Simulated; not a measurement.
1T (CdI2-type) ZrS₂ was calculated with PBE0 (plane waves, PAW).

Settings: plane-wave cutoff 460 eV, 9×9×4 k mesh (along the axes of the cell as run), Fermi–Dirac smearing 0.01 eV, scalar-relativistic PAW data made under PBE.

Cell (relaxed at this level):

Space group P-3m1 (No. 164); a = b = 3.677 Å, c = 6.575 Å, α = β = 90.00°, γ = 120.00°

```tsv
atom	site	symmetry	x	y	z
Zr	1a	-3m.	0.0000	0.0000	0.0000
S	2d	3m.	0.3333	0.6667	0.2180
```

Problem. Estimate the band gap and smallest direct gap on the k points sampled that the calculation returns.

Solution. 
- band gap = 2.64 eV
- smallest direct gap on the k points sampled = 3.27 eV

Measured, for comparison: band gap 1.7 eV (temperature not stated, no zero-point or thermal correction, fundamental, indirect, our sources range from 1.68 to 1.78; as tabulated in Rybak et al. (2022), arXiv:2210.12074).

Note: the cell comes from a level without a dispersion term, which matters for the spacing of layers, chains or molecules; the cell has widely spaced layers and the level no dispersion term, so their spacing and the moduli can rest on weak binding.

Spin–orbit coupling is not included.

The computed numbers hold no vibrational or temperature effects.
